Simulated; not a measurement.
### Question
Ta (bcc (W type), space group No. 229) is relaxed with PBEsol in a plane-wave PAW code. What lattice parameters of the conventional cell result?

### Answer
a = 3.281 Å.

Measured, for comparison: a (Å) 3.299 [static lattice; 0 K; as given in Daniel Mejia-Rodriguez, S. B. Trickey, Physical review. B. (2018), arXiv:1807.09216] against 3.281. The calculation is for a static lattice.

Space group Im-3m (bcc (W type)). The cell was relaxed with PBEsol under the symmetry of its start. The run is not spin-polarised. Scalar-relativistic: spin–orbit coupling is off unless named, which matters more the heavier the elements.

Potentials: the later of the program's two PAW sets.
